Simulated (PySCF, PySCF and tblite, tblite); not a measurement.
# C₄H₁₁N: conformers and averaged spectra, part 3 of 3

PySCF and tblite. Atoms count from 0.

## 11. The ensemble: properties at wB97X-D/pcSseg-1 in chloroform

Job settings and geometry (Å):

```
{"job": {"study": "conf", "smiles": "CCN(C)C", "search": {"seed": 6802, "n_embed": 60, "ff_keep": 14, "window": 3.0, "nmax": 2, "temps": [250, 273.15, 298.15, 323.15, 373.15], "t_ref": 298.15, "order": 0.0005, "geom": true}, "level": {"nmr": {"xc": "wB97X-D", "basis": "pcSseg-1", "solvent": "chloroform"}, "sp": {"xc": "PBE0", "basis": "def2-SVP", "solvent": "chloroform"}, "j": {"xc": "B3LYP", "basis": {"default": "6-31G*", "H": "pcJ-1"}, "nuclei": ["H", "F", "P", "Si", "B"]}}, "kind": "conf"}, "charge": 0, "multiplicity": 1}
C      1.929019     0.314027    -0.147555
C      0.752940    -0.646325    -0.143198
N     -0.496671    -0.041102     0.267295
C     -0.970267     0.974416    -0.637031
C     -1.510290    -1.026792     0.536768
H      2.867649    -0.233430    -0.319529
H      1.848579     1.075760    -0.937402
H      2.001035     0.832593     0.820544
H      0.660929    -1.130516    -1.145835
H      0.967345    -1.463117     0.565681
H     -0.229221     1.778642    -0.748456
H     -1.890239     1.429738    -0.239486
H     -1.201372     0.581994    -1.655427
H     -2.414232    -0.542513     0.938073
H     -1.813974    -1.608092    -0.365280
H     -1.151953    -1.745145     1.290364
```

Output:

```text
conformer  sym    E(xTB)   E(DFT)   G(298.15 K)  weight  dipole/D
    1     C1      0.405    0.000    0.000   0.8794    0.541
    2     Cs      0.000    0.613    1.177   0.1206    0.617

mean shielding (ppm) by class
class atoms           250 K   273.15 K   298.15 K   323.15 K   373.15 K
  0 C  0            170.064    170.186    170.308     170.42    170.619
  1 C  1            131.761    131.768    131.775    131.782    131.794
  2 N  2            228.877    229.052    229.226    229.387    229.671
  3 C  3,4          140.459    140.492    140.525    140.556     140.61
  4 H  5,6,7         30.316     30.319     30.322     30.325      30.33
  5 H  8,9           29.331     29.323     29.315     29.308     29.296
  6 H  10,11,12      29.276     29.274     29.273     29.271     29.268
```

Run time: 79 s. Hardware: 1 thread of Arm Neoverse V1, shared host. This counts the runs that the step sums up.

The search (ETKDG and KDG, MMFF94s, GFN2-xTB) embedded 60 structures, kept 2 distinct ones after the force field and 2 after xTB; 2 were carried on (window 3.0 kcal/mol at the search's own energies). Energies: PBE0/def2-SVP in chloroform with D3(BJ).

The conformers at 298 K:

```tsv
no.	group	mirror pair	ΔE xTB	ΔE DFT	ΔG	weight (%)	μ (D)	C0–C1–N2–C3 (°)	A, B, C (GHz)
1	C1	yes	0.41	0.00	0.00	87.9	0.54	65	8.10, 3.63, 2.77
2	Cs	no	0.00	0.61	1.18	12.1	0.62	-67	6.74, 3.94, 3.17
```

Energies in kcal/mol. ΔG holds xTB vibrations and rotation, symmetry numbers and mirror pairs.

Weights (%) by temperature:

```tsv
no.	250 K	273 K	298 K	323 K	373 K
1	90.2	89.1	87.9	86.9	85.0
2	9.8	10.9	12.1	13.1	15.0
```

Other ways of weighting, at the same temperature:

```tsv
scheme	1	2	mean μ (D)
DFT free energy	88	12	0.55
DFT energy, symmetry counted	85	15	0.55
DFT energy alone	74	26	0.56
xTB energy, symmetry counted	50	50	0.58
xTB free energy	57	43	0.57
lowest conformer only	100	0	0.54
equal weights	50	50	0.58
conformers found from three starts alone	100	0	0.54
```

Shifts against references run at the same level (15N NH3 266.2, 1H TMS 31.36, 13C TMS 185.3 ppm of shielding), by class of atoms, at 298 K:

```tsv
atoms	environment	no. 1	no. 2	average	measured
C1	sp3 CH2 bonded to N	53.6	52.9	53.5	53.6
C3, C4	methyl carbon bonded to N	45.1	42.2	44.8	–
C0	methyl carbon	16.2	5.7	15.0	12.8
H10, H11, H12 and 3 more	hydrogen on a methyl carbon bonded to N	2.07	2.22	2.09	–
H8, H9	hydrogen on an sp3 CH2 bonded to N	1.96	2.64	2.05	2.32
H5, H6, H7	hydrogen on a methyl carbon	1.07	0.80	1.04	1.06
N2	amine nitrogen	38.8	23.7	37.0	–
```

Measured: solution, not stated per compound (mostly CDCl3 or CCl4); Pretsch, Buehlmann, Badertscher, Structure Determination of Organic Compounds, 4th ed. (2009).

Couplings (Hz, B3LYP/6-31G*+pcJ-1; one pair named for each class), from conformers that hold 100 % of the weight:

```tsv
pair	bonds	no. 1	no. 2	average
H5–H6	2	-14.3	-14.4	-14.3
H8–H9	2	-13.6	-16.4	-13.9
H10–H11	2	-12.8	-12.8	-12.8
H5–H8	3	7.7	7.6	7.7
```

Effective distances for nuclear Overhauser effects, ⟨r⁻⁶⟩^(−1/6) over all pairs of two classes (Å): H5···H8 2.61; H8···H10 2.91; H5···H10 3.30.

## 12. Shieldings, conformer 1: CAM-B3LYP/pcSseg-1

Job settings and geometry (Å):

```
{"job": {"xc": "CAM-B3LYP", "basis": "pcSseg-1", "kind": "nmr", "pop": false}, "charge": 0, "multiplicity": 1}
C      1.929019     0.314027    -0.147555
C      0.752940    -0.646325    -0.143198
N     -0.496671    -0.041102     0.267295
C     -0.970267     0.974416    -0.637031
C     -1.510290    -1.026792     0.536768
H      2.867649    -0.233430    -0.319529
H      1.848579     1.075760    -0.937402
H      2.001035     0.832593     0.820544
H      0.660929    -1.130516    -1.145835
H      0.967345    -1.463117     0.565681
H     -0.229221     1.778642    -0.748456
H     -1.890239     1.429738    -0.239486
H     -1.201372     0.581994    -1.655427
H     -2.414232    -0.542513     0.938073
H     -1.813974    -1.608092    -0.365280
H     -1.151953    -1.745145     1.290364
```

Output:

```text
coarse grid: 12232 points
cycle   1  E = -213.5731051979  dE =  4.103e-01  |g| = 2.827e-01  |ddm| = 3.193e+00
cycle   2  E = -213.5823294425  dE = -9.224e-03  |g| = 2.315e-01  |ddm| = 4.751e-01
cycle   3  E = -213.5943955445  dE = -1.207e-02  |g| = 4.575e-02  |ddm| = 2.295e-01
cycle   4  E = -213.5947580414  dE = -3.625e-04  |g| = 1.806e-02  |ddm| = 3.986e-02
cycle   5  E = -213.5948234386  dE = -6.540e-05  |g| = 3.675e-03  |ddm| = 1.466e-02
cycle   6  E = -213.5948265124  dE = -3.074e-06  |g| = 5.666e-04  |ddm| = 3.880e-03
final grid: 114920 points
cycle   7  E = -213.6358499816  dE = -2.277e-05  |g| = 3.976e-03  |ddm| = 1.216e-02
cycle   8  E = -213.6358508338  dE = -8.522e-07  |g| = 3.560e-03  |ddm| = 5.976e-03
cycle   9  E = -213.6358539910  dE = -3.157e-06  |g| = 2.096e-04  |ddm| = 2.841e-03
cycle  10  E = -213.6358539962  dE = -5.268e-09  |g| = 1.594e-04  |ddm| = 2.975e-04
cycle  11  E = -213.6358540012  dE = -4.984e-09  |g| = 1.452e-05  |ddm| = 1.148e-04
cycle  12  E = -213.6358540013  dE = -5.980e-11  |g| = 6.191e-06  |ddm| = 2.639e-05
converged SCF energy = -213.6358540013

GIAO shielding tensors (ppm)
atom      isotropic    diamagn.    paramagn.     s11        s22        s33       span
  0 C      166.753     245.583     -78.830    150.536    166.253    183.469     32.933
  1 C      128.518     246.148    -117.630    104.073    114.177    167.304     63.231
  2 N      223.087     322.474     -99.387    191.611    219.043    258.606     66.996
  3 C      141.247     246.196    -104.949    110.148    131.514    182.079     71.932
  4 C      134.110     244.736    -110.626    106.689    112.187    183.455     76.766
  5 H       30.334      28.254       2.080     26.168     27.579     37.254     11.086
  6 H       30.104      30.304      -0.199     25.635     29.549     35.129      9.495
  7 H       30.285      29.725       0.561     26.419     28.117     36.320      9.901
  8 H       29.687      31.405      -1.719     25.653     29.419     33.987      8.334
  9 H       29.094      31.872      -2.778     23.910     29.186     34.186     10.276
 10 H       28.783      31.330      -2.547     23.739     28.022     34.590     10.851
 11 H       29.224      30.319      -1.095     25.084     26.812     35.777     10.693
 12 H       30.082      30.385      -0.303     26.989     27.179     36.078      9.089
 13 H       29.027      29.610      -0.583     24.923     26.334     35.824     10.901
 14 H       29.577      29.566       0.012     26.472     26.853     35.407      8.935
 15 H       29.040      29.999      -0.959     24.879     26.636     35.604     10.725
```

Run time: 14 s. Hardware: 1 thread of Arm Neoverse V1, shared host; peak memory 0.78 GiB.

In short: HOMO -7.41 eV, LUMO 2.32 eV; dipole 0.47 D.

## 13. Shieldings, conformer 2: CAM-B3LYP/pcSseg-1

Job settings and geometry (Å):

```
{"job": {"xc": "CAM-B3LYP", "basis": "pcSseg-1", "kind": "nmr", "pop": false}, "charge": 0, "multiplicity": 1}
C      1.763177     0.036880    -0.230533
C      0.649107    -0.116037     0.804341
N     -0.711310     0.015813     0.327672
C     -1.063347     1.331926    -0.131454
C     -1.143451    -1.028662    -0.560591
H      1.744713     1.028551    -0.708703
H      2.747997    -0.080681     0.246905
H      1.690159    -0.720538    -1.026440
H      0.738491    -1.103651     1.289620
H      0.795086     0.628747     1.606120
H     -0.597803     1.623548    -1.100162
H     -0.770133     2.083702     0.618276
H     -2.155219     1.402858    -0.264393
H     -2.235819    -0.975503    -0.697690
H     -0.685510    -0.991833    -1.575029
H     -0.910770    -2.013549    -0.125736
```

Output:

```text
coarse grid: 12232 points
cycle   1  E = -213.5708541402  dE =  3.985e-01  |g| = 2.839e-01  |ddm| = 3.192e+00
cycle   2  E = -213.5808068657  dE = -9.953e-03  |g| = 2.257e-01  |ddm| = 4.816e-01
cycle   3  E = -213.5922737745  dE = -1.147e-02  |g| = 4.577e-02  |ddm| = 2.252e-01
cycle   4  E = -213.5926434024  dE = -3.696e-04  |g| = 1.654e-02  |ddm| = 3.896e-02
cycle   5  E = -213.5926973564  dE = -5.395e-05  |g| = 4.500e-03  |ddm| = 1.492e-02
cycle   6  E = -213.5927017837  dE = -4.427e-06  |g| = 5.373e-04  |ddm| = 4.444e-03
final grid: 114920 points
cycle   7  E = -213.6342697945  dE = -2.461e-05  |g| = 4.202e-03  |ddm| = 1.347e-02
cycle   8  E = -213.6342707299  dE = -9.353e-07  |g| = 3.800e-03  |ddm| = 6.554e-03
cycle   9  E = -213.6342743089  dE = -3.579e-06  |g| = 1.953e-04  |ddm| = 3.014e-03
cycle  10  E = -213.6342743138  dE = -4.891e-09  |g| = 1.469e-04  |ddm| = 2.819e-04
cycle  11  E = -213.6342743179  dE = -4.153e-09  |g| = 2.273e-05  |ddm| = 1.081e-04
cycle  12  E = -213.6342743180  dE = -1.140e-10  |g| = 4.689e-06  |ddm| = 2.960e-05
converged SCF energy = -213.6342743180

GIAO shielding tensors (ppm)
atom      isotropic    diamagn.    paramagn.     s11        s22        s33       span
  0 C      177.733     248.077     -70.344    172.787    175.927    184.485     11.698
  1 C      129.029     243.814    -114.785    109.675    110.981    166.431     56.757
  2 N      238.648     323.124     -84.476    190.251    261.271    264.422     74.172
  3 C      140.635     245.180    -104.545    115.071    123.979    182.855     67.784
  4 C      140.666     245.363    -104.697    115.115    124.001    182.884     67.769
  5 H       30.287      30.670      -0.383     25.361     29.950     35.550     10.189
  6 H       31.014      28.973       2.040     27.136     27.937     37.969     10.833
  7 H       30.290      30.737      -0.447     25.371     29.933     35.567     10.196
  8 H       28.661      31.014      -2.353     23.362     28.523     34.098     10.737
  9 H       28.660      30.969      -2.309     23.352     28.526     34.102     10.750
 10 H       29.108      30.595      -1.487     24.825     27.894     34.604      9.779
 11 H       29.162      30.106      -0.944     25.385     26.427     35.675     10.290
 12 H       29.061      29.529      -0.468     24.944     26.632     35.607     10.663
 13 H       29.062      29.633      -0.571     24.945     26.632     35.608     10.663
 14 H       29.108      30.698      -1.590     24.824     27.890     34.611      9.788
 15 H       29.160      30.247      -1.087     25.376     26.427     35.675     10.299
```

Run time: 14 s. Hardware: 1 thread of Arm Neoverse V1, shared host; peak memory 0.75 GiB.

This run: HOMO -7.20 eV, LUMO 2.20 eV; dipole 0.56 D.

## 14. Averages: properties at CAM-B3LYP/pcSseg-1

Job settings and geometry (Å):

```
{"job": {"study": "conf", "smiles": "CCN(C)C", "search": {"seed": 6802, "n_embed": 60, "ff_keep": 14, "window": 3.0, "nmax": 2, "temps": [250, 273.15, 298.15, 323.15, 373.15], "t_ref": 298.15, "order": 0.0005, "geom": true}, "level": {"nmr": {"xc": "CAM-B3LYP", "basis": "pcSseg-1"}, "change": "CAM-B3LYP/pcSseg-1", "top": 4}, "kind": "conf"}, "charge": 0, "multiplicity": 1}
C      1.929019     0.314027    -0.147555
C      0.752940    -0.646325    -0.143198
N     -0.496671    -0.041102     0.267295
C     -0.970267     0.974416    -0.637031
C     -1.510290    -1.026792     0.536768
H      2.867649    -0.233430    -0.319529
H      1.848579     1.075760    -0.937402
H      2.001035     0.832593     0.820544
H      0.660929    -1.130516    -1.145835
H      0.967345    -1.463117     0.565681
H     -0.229221     1.778642    -0.748456
H     -1.890239     1.429738    -0.239486
H     -1.201372     0.581994    -1.655427
H     -2.414232    -0.542513     0.938073
H     -1.813974    -1.608092    -0.365280
H     -1.151953    -1.745145     1.290364
```

Output:

```text
conformer  sym    E(xTB)   E(DFT)   G(298.15 K)  weight  dipole/D
    1     C1      0.405    0.000    0.000   0.9158    0.475
    2     Cs      0.000    0.850    1.414   0.0842    0.558

mean shielding (ppm) by class
class atoms           250 K   273.15 K   298.15 K   323.15 K   373.15 K
  0 C  0            167.444    167.558    167.678    167.791    168.001
  1 C  1             128.55    128.556    128.561    128.566    128.576
  2 N  2            224.066    224.228    224.397    224.559    224.855
  3 C  3,4          137.866    137.897    137.929     137.96    138.016
  4 H  5,6,7         30.259     30.262     30.266     30.269     30.274
  5 H  8,9           29.344     29.337     29.329     29.321     29.307
  6 H  10,11,12      29.278     29.276     29.274     29.272     29.269
```

Wall time 29 s (1 thread of Arm Neoverse V1, shared host). This counts the runs that the step sums up.

Against the first level, at 298 K (shifts, ppm; largest changes first):

```tsv
atoms	wB97X-D/pcSseg-1 in chloroform	CAM-B3LYP/pcSseg-1	change
N2	37.0	42.9	+5.9
C1	53.5	53.9	+0.4
C3, C4	44.8	44.5	-0.2
C0	15.0	14.8	-0.2
H8, H9	2.05	2.00	-0.05
H10, H11, H12 and 3 more	2.09	2.05	-0.03
H5, H6, H7	1.04	1.06	+0.02
```

Weights: from PBE0/def2-SVP in chloroform energies 1: 88 %, 2: 12 %; from CAM-B3LYP/pcSseg-1 energies 1: 92 %, 2: 8 % (with a dispersion term where the level has one and the same thermal terms, so they don't follow from the SCF energies alone). Times: 79 s and 29 s.

## 15. What came out

What follows sums up all 3 parts.

| quantity | value |
| --- | --- |
| conformers | 2; the first in weight is no. 1 (C1), 88 % at 298 K |
| root-mean-square dipole | 0.55 D |
| averaged 13C shifts (wB97X-D/pcSseg-1 in chloroform) | 53.5, 44.8, 15.0 ppm |
| averaged 1H shifts (wB97X-D/pcSseg-1 in chloroform) | 2.09, 2.05, 1.04 ppm |

In words: Conformer 1 leads with 88 % at 298 K, and its share goes from 90 % at 250 K to 85 % at 373 K. xTB puts no. 2 lowest, DFT no. 1. Among conformers over 5 %, C0 differs by 10.6 ppm, while the average moves by 0.6 ppm from 250 to 373 K. Against 2 measured 13C shifts the average misses by 1.1 ppm, the leading conformer alone by 1.7 ppm. Against 2 measured 1H shifts the average misses by 0.15 ppm, the leading conformer alone by 0.18 ppm. Vibration is missing from the shifts, so part of that gap is not the functional's. Between wB97X-D/pcSseg-1 in chloroform and CAM-B3LYP/pcSseg-1, N2 changes most, by 5.9 ppm; the energies behind both averages, dispersion terms included where typed, rank the same conformer first.
